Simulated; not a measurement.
In plane-wave PAW LDA, RuS2 in the cubic phase (Pa-3; Ru on 4a, S on 8c) relaxes to a = 5.550 Å. Ru has 6 nearest neighbours from 2.32 Å (octahedral); S has 4 nearest neighbours from 2.19 Å (tetrahedral). Against the elements it lies at -0.78 eV/atom, with no fitted shifts.

The Kohn–Sham gap is 0.45 eV (indirect). The valence maximum lies on the Γ–X line, 89 % of the way from Γ and the conduction minimum at Γ. Electrons at the band edge weigh 0.33 mₑ (isotropic). The hole mass is 0.54, 0.88, 2.4 mₑ (principal values).

An equation-of-state fit gives a bulk modulus of 208 GPa. The relaxed-ion elastic constants in GPa are C11 = 470, C12 = 77.7, C44 = 109. The elastic constants imply a Debye temperature near 631 K. Perturbation theory gives ε∞ = 16.5. Letting the ions move raises it to ε0 = 21.0. Born charges are Ru -4.58, S +2.29 e. The phonon dispersion is stable (no imaginary branch). Without the LO–TO term the highest mode at Γ lies at 447 cm⁻¹.

Measured, for comparison: ΔH_f (eV/atom) -0.71 [room temperature; 298 K; as given in Amanda Wang, Ryan Kingsbury, Matthew McDermott et al., Scientific Reports (2021), doi:10.1038/s41598-021-94550-5] against -0.78. The calculation is for a static lattice.

Symmetry was held in the LDA relaxation. The run is not spin-polarised. The references are the lowest solids computed at this level, not always the standard phases. Scalar-relativistic: spin–orbit coupling is off unless named, which matters more the heavier the elements.

Potentials: the later of the program's two PAW sets.
